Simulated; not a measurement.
**PH+ (doublet): one geometry, many settings at distance P1–H2 = 1.539 Å**

Aim: run PH+ (doublet) at one geometry under a spread of methods and options, and see what each costs and gives.

Method: the settings change from run to run; program: unnamed code, Gaussian basis.

27 further runs of the same task are left out: 1 for a known fault of the program, 20 that didn't finish, 6 set aside as unsound or not needed.

**1. The system**

The geometry derives from a PBE0/def2-TZVP stationary point (not a proven minimum). One bond is set to the value named and the two fragments are kept rigid.

2 atoms, charge 1, spin multiplicity 2.

Atoms are counted from 1 here; the program's logs count them from 0.

Bond lengths: P1–H2 1.539 Å.

**2. BCCD on UHF/6-31++G****

in.yaml reads:

```yaml
crystal:
  periodic: [false, false, false]
  atoms:
    - {symbol: P, position_ang: [0.000000, 0.000000, 0.000000]}
    - {symbol: H, position_ang: [0.000000, 0.000000, 1.539000]}
basis:
  gaussian: {orbitals: "6-31++G**"}
total_charge: 1
magnetization: {spin_polarized: true, initial_magnetization: 1}
correlation: {method: bccd, electrons: outside_noble_gas}
scf: {omitted_lower_state_checks: [cluster_reference]}
output: {forces: true}
```

Started as:

```sh
> dft run in.yaml --threads 1 --pin off --events-out ev --progress --plain --max-ram 2393MiB
```

Output, shortened:

```text
Functional definition: HF
  name "HF"
  cite "Fock, Z. Phys. 61, 126 (1930) doi:10.1007/BF01340294"
  parent pbe
[...]
253 factors; integrals over basis functions are off by at most 1.1e-3 eV
[...]
mean field -9276.52060133 eV, -340.9058442475 hartree, gradient 9.2e-6 eV, S^2 0.760481; 4 other end points of the search recorded, 0 dependent functions left out
5 core orbitals not correlated: weight in the atoms' cores, before any rotation towards them, 1.000 or more for the frozen orbitals, at most 0.000 for the correlated occupied ones
reference -9276.52060133 eV, -340.9058442475 hartree; 3, 2 occupied and 21, 22 virtual orbitals, 253 factors
second order -1.88547661 eV of doubles, -0.00000000 eV of singles
cycle   1  -2.32969618 eV  change   -4.4e-1 eV  update   5.7e-2
[...]
cycle  15  -2.55600809 eV  change   -1.8e-8 eV  update   2.7e-8
[...]
Total energy: -9279.07660943 eV, -340.9997758124 hartree
Atom 0 at     0.000000     0.000000     0.000000 Å, force    -0.000000    -0.000000     1.934244 eV/Å
Atom 1 at     0.000000     0.000000     1.539000 Å, force     0.000000     0.000000    -1.934244 eV/Å
Dipole moment:     0.000000     0.000000     0.133146 e Å
Checks for a lower state left out: cluster_reference
```

It took 0.78 s on 1 thread of Arm Neoverse V1, shared host.

From the report: ⟨S²⟩ of the determinant 0.760 (pure doublet: 0.75); correlation -2.5560 eV; largest double amplitude 0.07.

**3. BCCD(T)/aug-cc-pVDZ**

in.yaml reads:

```yaml
crystal:
  periodic: [false, false, false]
  atoms:
    - {symbol: P, position_ang: [0.000000, 0.000000, 0.000000]}
    - {symbol: H, position_ang: [0.000000, 0.000000, 1.539000]}
basis:
  gaussian: {orbitals: aug-cc-pVDZ}
total_charge: 1
magnetization: {spin_polarized: false, initial_magnetization: 1}
hamiltonian: {xc: {name: B3LYP}}
correlation: {method: bccd_t, electrons: all, diis_vectors: 12}
scf: {lower_state_search: full}
```

Same command.

Output, shortened:

```text
Functional definition: B3LYP
  name "B3LYP"
  cite "Stephens, Devlin, Chabalowski & Frisch, J. Phys. Chem. 98, 11623 (1994) doi:10.1021/j100096a001"
  cite "Becke, Phys. Rev. A 38, 3098 (1988) doi:10.1103/PhysRevA.38.3098"
  cite "Lee, Yang & Parr, Phys. Rev. B 37, 785 (1988) doi:10.1103/PhysRevB.37.785"
  cite "Vosko, Wilk & Nusair, Can. J. Phys. 58, 1200 (1980) doi:10.1139/p80-159"
[...]
365 factors; integrals over basis functions are off by at most 1.1e-3 eV
[...]
mean field -9293.25820462 eV, -341.5209398232 hartree, gradient 9.8e-7 eV, S^2 0.750000; 3 other end points of the search recorded, 0 dependent functions left out
[...]
reference -9276.85037455 eV, -340.9179631896 hartree; 8, 7 occupied and 28, 29 virtual orbitals, 365 factors
second order -2.34193217 eV of doubles, -0.18808829 eV of singles
cycle   1  -2.97072703 eV  change   -4.4e-1 eV  update   5.5e-2
[...]
cycle   9  -3.17492692 eV  change    6.8e-6 eV  update   1.1e-5
perturbative correction -0.06442702 eV, -0.0023676495 hartree
Total energy: -9280.08972849 eV, -341.0370072513 hartree
```

Wall time 2.4 s (1 thread of Arm Neoverse V1, shared host).

From the report: correlation -3.2394 eV; largest double amplitude 0.07.

**4. CCSD(T)/6-31G***

in.yaml reads:

```yaml
crystal:
  periodic: [false, false, false]
  atoms:
    - {symbol: P, position_ang: [0.000000, 0.000000, 0.000000]}
    - {symbol: H, position_ang: [0.000000, 0.000000, 1.539000]}
basis:
  gaussian: {orbitals: "6-31G*"}
total_charge: 1
magnetization: {spin_polarized: true, initial_magnetization: 1}
hamiltonian: {xc: {name: PBE0}}
correlation: {method: ccsd_t, electrons: valence}
accuracy: high
scf: {lower_state_search: full}
```

Same command.

Output, shortened:

```text
Functional definition: PBE0
  name "PBE0"
  cite "Adamo & Barone, J. Chem. Phys. 110, 6158 (1999) doi:10.1063/1.478522"
  cite "Perdew, Burke & Ernzerhof, Phys. Rev. Lett. 77, 3865 (1996) doi:10.1103/PhysRevLett.77.3865"
  parent pbe
[...]
315 factors; integrals over basis functions are off by at most 3.8e-9 eV
[...]
mean field -9288.46698176 eV, -341.3448656307 hartree, gradient 1.3e-8 eV, S^2 0.754148; 5 other end points of the search recorded, 0 dependent functions left out
5 core orbitals not correlated: weight in the atoms' cores, before any rotation towards them, 1.000 or more for the frozen orbitals, at most 0.000 for the correlated occupied ones
reference -9276.30132094 eV, -340.8977858418 hartree; 3, 2 occupied and 13, 14 virtual orbitals, 315 factors
second order -1.82049415 eV of doubles, -0.05907504 eV of singles
cycle   1  -2.29097550 eV  change   -4.1e-1 eV  update   5.4e-2
[...]
cycle  20  -2.50076656 eV  change   1.8e-10 eV  update  2.8e-10
perturbative correction -0.04728578 eV, -0.0017377202 hartree
Total energy: -9278.84937328 eV, -340.9914250381 hartree
```

Run time: 2.2 s. Hardware: 1 thread of Arm Neoverse V1, shared host.

From the report: ⟨S²⟩ of the determinant 0.754 (pure doublet: 0.75); correlation -2.5481 eV; T1 0.007; largest double amplitude 0.10. The orbitals are Kohn-Sham ones, so correlation energy and T1 don't compare with those on Hartree-Fock orbitals.

**5. CCSDT(Q)/B on UHF/pcseg-2**

in.yaml reads:

```yaml
crystal:
  periodic: [false, false, false]
  atoms:
    - {symbol: P, position_ang: [0.000000, 0.000000, 0.000000]}
    - {symbol: H, position_ang: [0.000000, 0.000000, 1.539000]}
basis:
  gaussian: {orbitals: pcseg-2}
total_charge: 1
magnetization: {spin_polarized: true, initial_magnetization: 1}
correlation: {method: ccsdt_q_b, electrons: outside_noble_gas}
scf: {lower_state_search: light}
output: {forces: true}
```

Launched as before.

Output, shortened:

```text
Functional definition: HF
  name "HF"
  cite "Fock, Z. Phys. 61, 126 (1930) doi:10.1007/BF01340294"
  parent pbe
[...]
527 factors; integrals over basis functions are off by at most 1.8e-7 eV
[...]
mean field -9277.19142817 eV, -340.9304966789 hartree, gradient 1.7e-8 eV, S^2 0.765825; 9 other end points of the search recorded, 0 dependent functions left out
determinant -9277.19142817 eV, -340.9304966789 hartree, with singles and doubles -9280.32179466 eV, -341.0455355257 hartree
determinant -9275.30502843 eV, -340.8611727673 hartree, with singles and doubles -9277.87614002 eV, -340.9556593753 hartree
determinant -9275.16248097 eV, -340.8559342448 hartree, with singles and doubles -9277.90546267 eV, -340.9567369629 hartree
determinant -9277.19142636 eV, -340.9304966127 hartree, with singles and doubles -9280.32020077 eV, -341.0454769513 hartree
determinant -9277.19142817 eV, -340.9304966789 hartree, with singles and doubles -9280.26179944 eV, -341.0433307419 hartree
determinant -9277.19142636 eV, -340.9304966127 hartree, with singles and doubles -9280.26184750 eV, -341.0433325082 hartree
5 core orbitals not correlated: weight in the atoms' cores, before any rotation towards them, 1.000 or more for the frozen orbitals, at most 0.000 for the correlated occupied ones
reference -9277.19142636 eV, -340.9304966127 hartree; 3, 2 occupied and 40, 41 virtual orbitals, 527 factors
second order -2.36411941 eV of doubles, -0.00000000 eV of singles
cycle   1  -2.82784654 eV  change   -4.6e-1 eV  update   6.1e-2
[...]
cycle  14  -3.16981305 eV  change   -2.8e-8 eV  update   5.2e-7
perturbative correction -0.00183722 eV, -0.0000675165 hartree
[...]
Total energy: -9280.36307663 eV, -341.0470526103 hartree
Atom 0 at     0.000000     0.000000     0.000000 Å, force    -0.000000     0.000000     1.851191 eV/Å
Atom 1 at     0.000000     0.000000     1.539000 Å, force    -0.000000    -0.000000    -1.851191 eV/Å
Dipole moment:     0.000000     0.000000     0.139215 e Å
```

Run time: 48 s. Hardware: 1 thread of Arm Neoverse V1, shared host; peak memory 1 GiB.

From the report: ⟨S²⟩ of the determinant 0.764 (pure doublet: 0.75); correlation -3.1717 eV; T1 0.015; largest double amplitude 0.08.

**6. CCSDT on UHF/cc-pVTZ**

in.yaml reads:

```yaml
crystal:
  periodic: [false, false, false]
  atoms:
    - {symbol: P, position_ang: [0.000000, 0.000000, 0.000000]}
    - {symbol: H, position_ang: [0.000000, 0.000000, 1.539000]}
basis:
  gaussian: {orbitals: cc-pVTZ}
total_charge: 1
magnetization: {spin_polarized: true, initial_magnetization: 1}
correlation: {method: ccsdt, electrons: valence, diis_vectors: 4}
accuracy: high
output: {forces: true}
```

Same command.

Output, shortened:

```text
Functional definition: HF
  name "HF"
  cite "Fock, Z. Phys. 61, 126 (1930) doi:10.1007/BF01340294"
  parent pbe
[...]
617 factors; integrals over basis functions are off by at most 3.8e-9 eV
[...]
mean field -9277.38043648 eV, -340.9374426063 hartree, gradient 8.7e-8 eV, S^2 0.796582; 9 other end points of the search recorded, 0 dependent functions left out
determinant -9277.38043648 eV, -340.9374426063 hartree, with singles and doubles -9280.61817998 eV, -341.0564274854 hartree
determinant -9275.52440039 eV, -340.8692345381 hartree, with singles and doubles -9278.19805989 eV, -340.9674897124 hartree
determinant -9275.39634430 eV, -340.8645285635 hartree, with singles and doubles -9278.22343214 eV, -340.9684221254 hartree
determinant -9277.37991154 eV, -340.9374233152 hartree, with singles and doubles -9280.62557476 eV, -341.0566992383 hartree
determinant -9277.38043648 eV, -340.9374426063 hartree, with singles and doubles -9280.55548227 eV, -341.0541233870 hartree
determinant -9277.37991154 eV, -340.9374233152 hartree, with singles and doubles -9280.55640670 eV, -341.0541573592 hartree
5 core orbitals not correlated: weight in the atoms' cores, before any rotation towards them, 1.000 or more for the frozen orbitals, at most 0.000 for the correlated occupied ones
reference -9277.37991154 eV, -340.9374233152 hartree; 3, 2 occupied and 40, 41 virtual orbitals, 617 factors
second order -2.45334053 eV of doubles, -0.00000000 eV of singles
cycle   1  -2.92801273 eV  change   -4.7e-1 eV  update   6.3e-2
[...]
cycle  25  -3.28822481 eV  change   3.6e-10 eV  update  5.4e-10
[...]
Total energy: -9280.66813635 eV, -341.0582633480 hartree
Atom 0 at     0.000000     0.000000     0.000000 Å, force    -0.000000     0.000000     1.695061 eV/Å
Atom 1 at     0.000000     0.000000     1.539000 Å, force     0.000000    -0.000000    -1.695061 eV/Å
Dipole moment:    -0.000000     0.000000     0.140771 e Å
```

Run time: 53 s. Hardware: 1 thread of Arm Neoverse V1, shared host; peak memory 0.46 GiB.

From the report: ⟨S²⟩ of the determinant 0.766 (pure doublet: 0.75); correlation -3.2882 eV; T1 0.016; largest double amplitude 0.08.

**7. The runs in one table**

Where basis and cores are those of an earlier FCI/cc-pVTZ run (-9280.6697 eV), and the state is the same kind, the miss against it is given.

```csv
level,correlated,functions,energy (eV),from FCI (meV),time
BCCD on UHF/6-31++G**,outside noble gas,29,-9279.0766,,0.78 s
BCCD(T)/aug-cc-pVDZ (on B3LYP orbitals),all,36,-9280.0897,,2.4 s
CCSD(T)/6-31G* (on PBE0 orbitals),valence,21,-9278.8494,,2.2 s
CCSDT(Q)/B on UHF/pcseg-2,outside noble gas,48,-9280.3631,,48 s
CCSDT on UHF/cc-pVTZ,valence,48,-9280.6681,1.5,53 s
```

**8. Summary of results**

| quantity | value |
| --- | --- |
| runs | 5 |
| quickest | BCCD on UHF/6-31++G**, 0.78 s |
| slowest | CCSDT on UHF/cc-pVTZ, 53 s |

Total energies in different bases, with other cores or another treatment of relativity can't be set against each other. CCSDT on UHF/cc-pVTZ took 68 times as long as BCCD on UHF/6-31++G**; the jobs differ in more than the method.
